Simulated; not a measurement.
At an interface, oxygen moves towards the element that binds it most strongly. Formation energy per oxygen atom ranks the binary oxides, and the reference for it cancels in every difference.

SiO2 (P3₂21, hP9) serves as the reference. It is α-quartz, and SiO2 (P3₁21, hP9) is its mirror image, so the two have the same energy by symmetry and count as one material. Reaction per O atom: the row's oxide plus the reference's other element gives the reference oxide plus the row's element.

Computed with a plane-wave PAW program. ΔH_f: r²SCAN, 0 K, against the elements in the same set-up, no fitted corrections; the partner's electronegativity: pymatgen's element table.

Runs started from generated or typed cells of the structure named: TiO2; ZrO2. No claim is made that these are known or stable phases: Ta2O5 (Pmmn, oP14). Over 15 meV/atom above the lowest phase of their formula at hand: ZrO2 (27 meV/atom, r²SCAN). Known as high-temperature phases, here as static cells: ZrO2. Spin–orbit coupling is left out unless named. ΔH_f counts from the lowest computed solid of each element, oxygen or nitrogen as a molecular crystal: O (C2/m, antiferromagnetic), Si (Fd-3m), Sr (P6_3/mmc, hcp, where the usual phase is fcc), Ta (Im-3m), Ti (P6/mmm, the omega phase, where the usual one is hcp), Zr (P6_3/mmc).

```
crystal                       ΔH_f (eV/atom)  atoms per O  electronegativity of the partner (Pauling)  measured ΔH_f (eV/atom)
----------------------------  --------------  -----------  ------------------------------------------  -----------------------
Ta2O5 (Pmmn, oP14)                    −3.047        1.400                                        1.50                        –
SiO2 (P3₁21, hP9)                     −2.994        1.500                                        1.90                        –
SrO (rock salt)                       −2.959        2.000                                        0.95                    −3.07
TiO2 (anatase)                        −3.299        1.500                                        1.54                    −3.24
SiO2 (P3₂21, hP9), reference          −2.994        1.500                                        1.90                        –
ZrO2 (P4₂/nmc)                        −3.692        1.500                                        1.33                        –
```

Working rules: energy per O = ΔH_f × atoms per O; reaction energy = reference − row (positive: the row is not reduced).

### Question
Work out energy per O and reaction energy for TiO2 (anatase).

### Answer

energy per O: −3.299 × 1.500 = −4.949 eV; reaction energy: (−4.491) − (−4.949) = 0.46 eV.

### Question
Put the candidates in order of reaction energy, most stable first.

### Answer
The same steps for every row:

```csv
crystal,energy per O (eV),reaction energy (eV)
"Ta2O5 (Pmmn, oP14)",−4.266,−0.23
"SiO2 (P3₁21, hP9)",−4.491,0.00
SrO (rock salt),−5.918,1.43
TiO2 (anatase),−4.949,0.46
"SiO2 (P3₂21, hP9), reference",−4.491,0.00
ZrO2 (P4₂/nmc),−5.538,1.05
```

By reaction energy (most stable first): SrO (1.43 ± 0.084), ZrO2 (1.05 ± 0.065), TiO2 (0.46 ± 0.065), SiO2 (P3₁21, hP9) (0.00, exact by symmetry) = SiO2 (P3₂21, hP9) (0.00, the reference itself), Ta2O5 (Pmmn, oP14) (−0.23 ± 0.061). The ± follows from allowances picked for this note (ΔH_f 0.04 eV/atom, 0.025 eV on the figure itself), carried to first order and added in quadrature, each row's own inputs moving alone. SrO, ZrO2 and TiO2 clearly beat the reference on this figure.

### Question
How does energy per O vary with the partner's electronegativity across these crystals?

### Answer
Energy per O rises with the partner's electronegativity in these rows (rank correlation 0.65 over 6 rows, with α-quartz entering twice as its two mirror images). The usual reason: electropositive partners give up charge most readily and bind oxygen hardest.

Not reduced by the reference's element: SrO, TiO2, ZrO2 (the elements of such rows can in turn scavenge oxygen from SiO2 (P3₂21, hP9)). Reduced: Ta2O5 (Pmmn, oP14).

ΔH_f, computed minus measured: SrO +0.11 eV/atom, TiO2 −0.06 eV/atom. The miss passes 2.5 times the allowance (10 % at least for gaps, and where none is set) for SrO; the cause may lie in the method, in the phase or state computed, or in the measured entry.

Lower oxides of the row's element, ternary and intermetallic products and entropy are ignored and can undo a positive result. Uncorrected formation energies carry the functional's error for the molecule, which cancels in the reaction energy. Phases over 50 meV/atom above the lowest one at hand were not drawn (by r²SCAN where it compared them, else by the largest value; a layered or molecular lowest phase counts only with a dispersion term); other phases could lie lower still. Rows are perfect crystals in the structures named, stable or not; films, defects and interfaces will differ. The rows are a sample and no shortlist: familiar crystals first, some related and some not, whatever their agreement with measurement; tables with many equal figures were not kept. Limits of the draw: ΔH_f under −0.1 eV/atom; for ΔH_f, runs without a dispersion term and no Mn. As a rule kept out of such tables: 4f compounds, open-shell compounds run without a Hubbard term, cells found unstable in the tests at hand, cells close to a higher symmetry, and runs set to a pressure or over 12 % in volume from the crystal's fullest run. A dash marks a value that is not given here.

A measured value of the kinds listed is shown where the reference table holds a checked lead value of that kind for the structure, not marked there as doubtful, approximate or recalled, whatever its agreement with ours; values from the Materials Project, the COD, web pages and sources after 2024 are not used, and direct gaps only where our runs find the gap direct. Measured values: SrO ΔH_f (room temperature; 298 K), TiO2 ΔH_f (room temperature; 298 K), as given in arXiv:1811.08952. Differences from them hold thermal and zero-point effects unless the basis says static lattice.
